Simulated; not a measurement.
# CH6BN: a short trajectory

What does CH6BN do in its first 50 fs at constant energy, with the temperature set to 300 K?

Computed with an electronic-structure code, Gaussian basis. Level: PBE/6-31G* with D3(BJ) dispersion.

## Step 1: Structure used throughout

The geometry comes from an earlier relaxation with PBE0-D4 in a triple-zeta def2 set; it is a stationary point, not always the lowest conformer.

9 atoms, charge 0, spin multiplicity 1.

Atoms are counted from 1 here; the program's logs count them from 0.

Bond lengths: B1–N2 1.383 Å, B1–H4 1.199 Å, B1–H5 1.197 Å, N2–C3 1.444 Å, N2–H6 1.008 Å, C3–H7 1.090 Å, C3–H8 1.094 Å, C3–H9 1.094 Å. Angles: N2–B1–H4 118.9°, N2–B1–H5 118.8°, H4–B1–H5 122.3°, B1–N2–C3 126.9°, B1–N2–H6 119.2°, C3–N2–H6 113.9°, N2–C3–H7 109.0°, N2–C3–H8 111.6°, N2–C3–H9 111.6°, H7–C3–H8 108.3°, H7–C3–H9 108.3°, H8–C3–H9 108.0°.

## Step 2: The run

Input file in.yaml:

```yaml
crystal:
  periodic: [false, false, false]
  atoms:
    - {symbol: B, position_ang: [-0.798969, 0.735928, -0.884932]}
    - {symbol: N, position_ang: [0.123660, 0.493696, 0.116254]}
    - {symbol: C, position_ang: [0.559981, -0.794849, 0.601590]}
    - {symbol: H, position_ang: [-1.315514, -0.195331, -1.434982]}
    - {symbol: H, position_ang: [-1.054276, 1.869732, -1.172499]}
    - {symbol: H, position_ang: [0.560394, 1.274507, 0.581430]}
    - {symbol: H, position_ang: [0.041687, -1.576334, 0.046376]}
    - {symbol: H, position_ang: [1.637021, -0.932340, 0.464654]}
    - {symbol: H, position_ang: [0.334517, -0.921307, 1.665010]}
basis:
  gaussian: {orbitals: "6-31G*"}
hamiltonian: {xc: {name: PBE}, dispersion: d3bj}
md: {timestep: 1 fs, n_steps: 50, ensemble: nve, temperature: 300, initial_velocities: maxwell_boltzmann, seed: 988}
```

Started as:

```sh
dft run in.yaml --threads 4 --pin off --events-out ev --progress --plain --max-ram 10444MiB
```

What it wrote:

```text
Functional definition: PBE
  name "PBE"
  cite "Perdew, Burke & Ernzerhof, Phys. Rev. Lett. 77, 3865 (1996) doi:10.1103/PhysRevLett.77.3865"
  parent pbe
  parameter kappa = 0.804
  parameter beta = 0.06672455060314922
  exchange = pbe_x(kappa = kappa, mu = beta*pi^2/3)
  correlation = pbe_c(beta = beta)
760 factors; their error is unknown
mean field evaluation 1: about -3290.2339 eV, gradient 5.4e1 eV
mean field evaluation 2: about -3273.9776 eV, gradient 9.7e1 eV
mean field evaluation 4: about -3296.9128 eV, gradient 4.4e0 eV
mean field evaluation 8: about -3296.9093 eV, gradient 3.0e-1 eV
mean field -3296.90947546 eV, -121.1591884977 hartree, gradient 6.7e-5 eV, S^2 0.000000; 0 other end points of the search recorded, 0 dependent functions left out
the calculation of the forces begins
reference -3296.90949754 eV, -121.1591893090 hartree; 12, 12 occupied and 45, 45 virtual orbitals, 760 factors
md step     0: t =     0.00 fs  T =   300.0 K  F+E_penalty+E_count = -3297.03269624 eV  E_kin = 0.271446 eV  conserved = -3296.76125025 eV  (25 SCF iters)
these checks for a lower state are left out or cut short: starts, cluster_reference, orbital_swaps, neighbouring_geometries, increment
760 factors; their error is unknown
mean field evaluation 16: about -3296.9382 eV, gradient 1.3e0 eV
mean field -3296.89651288 eV, -121.1587121316 hartree, gradient 6.9e-6 eV, S^2 0.000000; 0 other end points of the search recorded, 0 dependent functions left out
the calculation of the forces begins
reference -3296.89653509 eV, -121.1587129478 hartree; 12, 12 occupied and 45, 45 virtual orbitals, 760 factors
md step     1: t =     1.00 fs  T =   286.5 K  F+E_penalty+E_count = -3297.01943715 eV  E_kin = 0.259231 eV  conserved = -3296.76020614 eV  (30 SCF iters, 3 dispersion substeps)
these checks for a lower state are left out or cut short: starts, cluster_reference, orbital_swaps, neighbouring_geometries, increment
760 factors; their error is unknown
mean field -3296.86275508 eV, -121.1574715554 hartree, gradient 6.8e-6 eV, S^2 0.000000; 0 other end points of the search recorded, 0 dependent functions left out
the calculation of the forces begins
reference -3296.86277742 eV, -121.1574723762 hartree; 12, 12 occupied and 45, 45 virtual orbitals, 760 factors
md step     2: t =     2.00 fs  T =   250.1 K  F+E_penalty+E_count = -3296.98533508 eV  E_kin = 0.226310 eV  conserved = -3296.75902477 eV  (30 SCF iters, 3 dispersion substeps)
[... from here on, the SCF cycles and remarks between the steps are left out ...]
md step     3: t =     3.00 fs  T =   209.6 K  F+E_penalty+E_count = -3296.94819501 eV  E_kin = 0.189648 eV  conserved = -3296.75854672 eV  (31 SCF iters, 3 dispersion substeps)
md step     4: t =     4.00 fs  T =   174.7 K  F+E_penalty+E_count = -3296.91634653 eV  E_kin = 0.158036 eV  conserved = -3296.75831015 eV  (31 SCF iters, 3 dispersion substeps)
md step     5: t =     5.00 fs  T =   149.4 K  F+E_penalty+E_count = -3296.89344840 eV  E_kin = 0.135149 eV  conserved = -3296.75829935 eV  (30 SCF iters, 3 dispersion substeps)
md step     6: t =     6.00 fs  T =   133.2 K  F+E_penalty+E_count = -3296.87924797 eV  E_kin = 0.120494 eV  conserved = -3296.75875421 eV  (30 SCF iters, 3 dispersion substeps)
md step     7: t =     7.00 fs  T =   119.8 K  F+E_penalty+E_count = -3296.86752082 eV  E_kin = 0.108429 eV  conserved = -3296.75909152 eV  (30 SCF iters, 3 dispersion substeps)
md step     8: t =     8.00 fs  T =   106.4 K  F+E_penalty+E_count = -3296.85478366 eV  E_kin = 0.096314 eV  conserved = -3296.75846930 eV  (31 SCF iters, 3 dispersion substeps)
md step     9: t =     9.00 fs  T =   102.8 K  F+E_penalty+E_count = -3296.85072832 eV  E_kin = 0.093051 eV  conserved = -3296.75767717 eV  (31 SCF iters, 3 dispersion substeps)
md step    10: t =    10.00 fs  T =   119.5 K  F+E_penalty+E_count = -3296.86635449 eV  E_kin = 0.108138 eV  conserved = -3296.75821670 eV  (30 SCF iters, 3 dispersion substeps)
md step    11: t =    11.00 fs  T =   148.7 K  F+E_penalty+E_count = -3296.89399881 eV  E_kin = 0.134526 eV  conserved = -3296.75947244 eV  (29 SCF iters, 3 dispersion substeps)
md step    12: t =    12.00 fs  T =   171.7 K  F+E_penalty+E_count = -3296.91531208 eV  E_kin = 0.155355 eV  conserved = -3296.75995698 eV  (30 SCF iters, 3 dispersion substeps)
md step    13: t =    13.00 fs  T =   179.7 K  F+E_penalty+E_count = -3296.92219270 eV  E_kin = 0.162631 eV  conserved = -3296.75956211 eV  (30 SCF iters, 3 dispersion substeps)
md step    14: t =    14.00 fs  T =   177.8 K  F+E_penalty+E_count = -3296.91985887 eV  E_kin = 0.160876 eV  conserved = -3296.75898337 eV  (30 SCF iters, 3 dispersion substeps)
md step    15: t =    15.00 fs  T =   175.1 K  F+E_penalty+E_count = -3296.91712767 eV  E_kin = 0.158437 eV  conserved = -3296.75869032 eV  (30 SCF iters, 3 dispersion substeps)
md step    16: t =    16.00 fs  T =   176.2 K  F+E_penalty+E_count = -3296.91840508 eV  E_kin = 0.159451 eV  conserved = -3296.75895369 eV  (45 SCF iters, 3 dispersion substeps)
md step    17: t =    17.00 fs  T =   176.7 K  F+E_penalty+E_count = -3296.91954621 eV  E_kin = 0.159925 eV  conserved = -3296.75962094 eV  (29 SCF iters, 3 dispersion substeps)
md step    18: t =    18.00 fs  T =   167.5 K  F+E_penalty+E_count = -3296.91125885 eV  E_kin = 0.151522 eV  conserved = -3296.75973644 eV  (30 SCF iters, 3 dispersion substeps)
md step    19: t =    19.00 fs  T =   148.4 K  F+E_penalty+E_count = -3296.89309301 eV  E_kin = 0.134318 eV  conserved = -3296.75877509 eV  (31 SCF iters, 3 dispersion substeps)
md step    20: t =    20.00 fs  T =   133.4 K  F+E_penalty+E_count = -3296.87901225 eV  E_kin = 0.120711 eV  conserved = -3296.75830131 eV  (31 SCF iters, 3 dispersion substeps)
md step    21: t =    21.00 fs  T =   128.3 K  F+E_penalty+E_count = -3296.87543787 eV  E_kin = 0.116111 eV  conserved = -3296.75932640 eV  (31 SCF iters, 3 dispersion substeps)
md step    22: t =    22.00 fs  T =   120.6 K  F+E_penalty+E_count = -3296.86885717 eV  E_kin = 0.109109 eV  conserved = -3296.75974849 eV  (29 SCF iters, 3 dispersion substeps)
md step    23: t =    23.00 fs  T =   104.5 K  F+E_penalty+E_count = -3296.85324897 eV  E_kin = 0.094577 eV  conserved = -3296.75867202 eV  (30 SCF iters, 3 dispersion substeps)
md step    24: t =    24.00 fs  T =    93.7 K  F+E_penalty+E_count = -3296.84275577 eV  E_kin = 0.084809 eV  conserved = -3296.75794672 eV  (30 SCF iters, 3 dispersion substeps)
md step    25: t =    25.00 fs  T =    98.8 K  F+E_penalty+E_count = -3296.84777949 eV  E_kin = 0.089418 eV  conserved = -3296.75836137 eV  (29 SCF iters, 3 dispersion substeps)
md step    26: t =    26.00 fs  T =   114.6 K  F+E_penalty+E_count = -3296.86266032 eV  E_kin = 0.103652 eV  conserved = -3296.75900796 eV  (29 SCF iters, 3 dispersion substeps)
md step    27: t =    27.00 fs  T =   130.5 K  F+E_penalty+E_count = -3296.87734781 eV  E_kin = 0.118106 eV  conserved = -3296.75924180 eV  (29 SCF iters, 3 dispersion substeps)
md step    28: t =    28.00 fs  T =   142.1 K  F+E_penalty+E_count = -3296.88771878 eV  E_kin = 0.128612 eV  conserved = -3296.75910652 eV  (30 SCF iters, 3 dispersion substeps)
md step    29: t =    29.00 fs  T =   151.3 K  F+E_penalty+E_count = -3296.89575332 eV  E_kin = 0.136873 eV  conserved = -3296.75888048 eV  (27 SCF iters, 3 dispersion substeps)
md step    30: t =    30.00 fs  T =   161.7 K  F+E_penalty+E_count = -3296.90509185 eV  E_kin = 0.146283 eV  conserved = -3296.75880909 eV  (29 SCF iters, 3 dispersion substeps)
md step    31: t =    31.00 fs  T =   174.3 K  F+E_penalty+E_count = -3296.91676067 eV  E_kin = 0.157725 eV  conserved = -3296.75903571 eV  (29 SCF iters, 3 dispersion substeps)
md step    32: t =    32.00 fs  T =   185.1 K  F+E_penalty+E_count = -3296.92696911 eV  E_kin = 0.167498 eV  conserved = -3296.75947142 eV  (29 SCF iters, 3 dispersion substeps)
md step    33: t =    33.00 fs  T =   187.9 K  F+E_penalty+E_count = -3296.92949839 eV  E_kin = 0.170048 eV  conserved = -3296.75944993 eV  (29 SCF iters, 3 dispersion substeps)
md step    34: t =    34.00 fs  T =   183.4 K  F+E_penalty+E_count = -3296.92478391 eV  E_kin = 0.165919 eV  conserved = -3296.75886490 eV  (29 SCF iters, 3 dispersion substeps)
md step    35: t =    35.00 fs  T =   179.2 K  F+E_penalty+E_count = -3296.92076805 eV  E_kin = 0.162154 eV  conserved = -3296.75861375 eV  (29 SCF iters, 3 dispersion substeps)
md step    36: t =    36.00 fs  T =   179.1 K  F+E_penalty+E_count = -3296.92095136 eV  E_kin = 0.162024 eV  conserved = -3296.75892782 eV  (29 SCF iters, 3 dispersion substeps)
md step    37: t =    37.00 fs  T =   179.2 K  F+E_penalty+E_count = -3296.92122472 eV  E_kin = 0.162183 eV  conserved = -3296.75904136 eV  (28 SCF iters, 3 dispersion substeps)
md step    38: t =    38.00 fs  T =   178.4 K  F+E_penalty+E_count = -3296.92015436 eV  E_kin = 0.161462 eV  conserved = -3296.75869239 eV  (30 SCF iters, 3 dispersion substeps)
md step    39: t =    39.00 fs  T =   180.9 K  F+E_penalty+E_count = -3296.92235961 eV  E_kin = 0.163697 eV  conserved = -3296.75866243 eV  (30 SCF iters, 3 dispersion substeps)
md step    40: t =    40.00 fs  T =   186.8 K  F+E_penalty+E_count = -3296.92815246 eV  E_kin = 0.168986 eV  conserved = -3296.75916664 eV  (30 SCF iters, 3 dispersion substeps)
md step    41: t =    41.00 fs  T =   189.6 K  F+E_penalty+E_count = -3296.93087678 eV  E_kin = 0.171558 eV  conserved = -3296.75931838 eV  (29 SCF iters, 3 dispersion substeps)
md step    42: t =    42.00 fs  T =   187.2 K  F+E_penalty+E_count = -3296.92839195 eV  E_kin = 0.169379 eV  conserved = -3296.75901318 eV  (30 SCF iters, 3 dispersion substeps)
md step    43: t =    43.00 fs  T =   183.4 K  F+E_penalty+E_count = -3296.92482170 eV  E_kin = 0.165899 eV  conserved = -3296.75892272 eV  (29 SCF iters, 3 dispersion substeps)
md step    44: t =    44.00 fs  T =   180.0 K  F+E_penalty+E_count = -3296.92190058 eV  E_kin = 0.162903 eV  conserved = -3296.75899731 eV  (30 SCF iters, 3 dispersion substeps)
md step    45: t =    45.00 fs  T =   175.9 K  F+E_penalty+E_count = -3296.91828336 eV  E_kin = 0.159124 eV  conserved = -3296.75915955 eV  (30 SCF iters, 3 dispersion substeps)
md step    46: t =    46.00 fs  T =   167.4 K  F+E_penalty+E_count = -3296.91083887 eV  E_kin = 0.151472 eV  conserved = -3296.75936711 eV  (30 SCF iters, 3 dispersion substeps)
md step    47: t =    47.00 fs  T =   152.3 K  F+E_penalty+E_count = -3296.89682477 eV  E_kin = 0.137825 eV  conserved = -3296.75899982 eV  (45 SCF iters, 3 dispersion substeps)
md step    48: t =    48.00 fs  T =   136.6 K  F+E_penalty+E_count = -3296.88184195 eV  E_kin = 0.123603 eV  conserved = -3296.75823903 eV  (30 SCF iters, 3 dispersion substeps)
md step    49: t =    49.00 fs  T =   130.8 K  F+E_penalty+E_count = -3296.87650493 eV  E_kin = 0.118357 eV  conserved = -3296.75814843 eV  (30 SCF iters, 3 dispersion substeps)
these checks for a lower state are left out or cut short: starts, cluster_reference, orbital_swaps, neighbouring_geometries, increment
760 factors; their error is unknown
mean field -3296.76033876 eV, -121.1537078251 hartree, gradient 9.1e-6 eV, S^2 0.000000; 0 other end points of the search recorded, 0 dependent functions left out
the calculation of the forces begins
reference -3296.76036112 eV, -121.1537086467 hartree; 12, 12 occupied and 45, 45 virtual orbitals, 760 factors
760 factors; their error is unknown
mean field evaluation 416: about -3296.7603 eV, gradient 9.0e-6 eV
mean field -3296.76033876 eV, -121.1537078251 hartree, gradient 9.1e-6 eV, S^2 0.000000; 1 other end points of the search recorded, 0 dependent functions left out
the calculation of the forces begins
reference -3296.76036112 eV, -121.1537086467 hartree; 12, 12 occupied and 45, 45 virtual orbitals, 760 factors
md step    50: t =    50.00 fs  T =   136.4 K  F+E_penalty+E_count = -3296.88212325 eV  E_kin = 0.123406 eV  conserved = -3296.75871736 eV  (46 SCF iters, 3 dispersion substeps)
Total energy: -3296.88214561 eV, -121.1581841440 hartree
Atom 0 at    -0.808989     0.724932    -0.898735 Å, force     0.022914     0.780005     0.458749 eV/Å
Atom 1 at     0.115583     0.542270     0.126775 Å, force     0.677051    -2.298383     0.005782 eV/Å
Atom 2 at     0.574847    -0.831860     0.596353 Å, force    -0.457247     0.606368     0.349907 eV/Å
Atom 3 at    -1.444074    -0.180402    -1.324511 Å, force    -0.068974    -0.498173    -0.246001 eV/Å
Atom 4 at    -1.001303     1.858482    -1.231878 Å, force    -0.109109     0.234137    -0.192840 eV/Å
Atom 5 at     0.667595     1.302910     0.514328 Å, force     0.004180     0.113378     0.036427 eV/Å
Atom 6 at     0.115444    -1.651461    -0.031144 Å, force     0.525639     0.881034     0.233581 eV/Å
Atom 7 at     1.696386    -0.914104     0.650070 Å, force    -0.684715     0.062561    -0.395162 eV/Å
Atom 8 at     0.212343    -1.012546     1.637360 Å, force     0.090260     0.119073    -0.250444 eV/Å
Dipole moment:     0.349253    -0.107973     0.308365 e Å
```

Wall time 17 s (4 threads of Arm Neoverse V2, shared host).

## Step 3: Frames and traces

One row in 4; energies are counted from the first frame:

```csv
time (fs),T (K),potential (meV),conserved (meV),N2–C3 (Å)
0.0,300,0.0,0.00,1.444
4.0,175,116.3,2.94,1.441
8.0,106,177.9,2.78,1.454
12.0,172,117.4,1.29,1.476
16.0,176,114.3,2.30,1.492
20.0,133,153.7,2.95,1.499
24.0,94,189.9,3.30,1.479
28.0,142,145.0,2.14,1.439
32.0,185,105.7,1.78,1.409
36.0,179,111.7,2.32,1.413
40.0,187,104.5,2.08,1.456
44.0,180,110.8,2.25,1.506
48.0,137,150.9,3.01,1.527
```

Positions (Å) and forces (eV/Å) at 50.0 fs:

```xyz
9

B    -0.809    0.725   -0.899    0.023    0.780    0.459
N     0.116    0.542    0.127    0.677   -2.298    0.006
C     0.575   -0.832    0.596   -0.457    0.606    0.350
H    -1.444   -0.180   -1.325   -0.069   -0.498   -0.246
H    -1.001    1.858   -1.232   -0.109    0.234   -0.193
H     0.668    1.303    0.514    0.004    0.113    0.036
H     0.115   -1.651   -0.031    0.526    0.881    0.234
H     1.696   -0.914    0.650   -0.685    0.063   -0.395
H     0.212   -1.013    1.637    0.090    0.119   -0.250
```

## Step 4: What came out

| quantity | value |
| --- | --- |
| length | 50 steps of 1.0 fs |
| temperature, first and last frame | 300, 136 K |
| temperature, second half | mean 164 K, from 99 to 190 K |
| swing of the potential | 190 meV |
| largest change of the conserved energy | 3.57 meV |
| range of N2–C3 | 1.406 to 1.527 Å |

In words: From 300 K at the start the temperature swings between 94 and 300 K: with 9 atoms it has no steady value yet; starting near a minimum, about half of the kinetic energy flows into the potential. The conserved energy moves by 3.57 meV, 1.9 % of the potential's swing, so the step is short enough for this stretch. N2–C3 swings most, by 0.12 Å; no bond breaks. A run of 50 fs gives no averages.
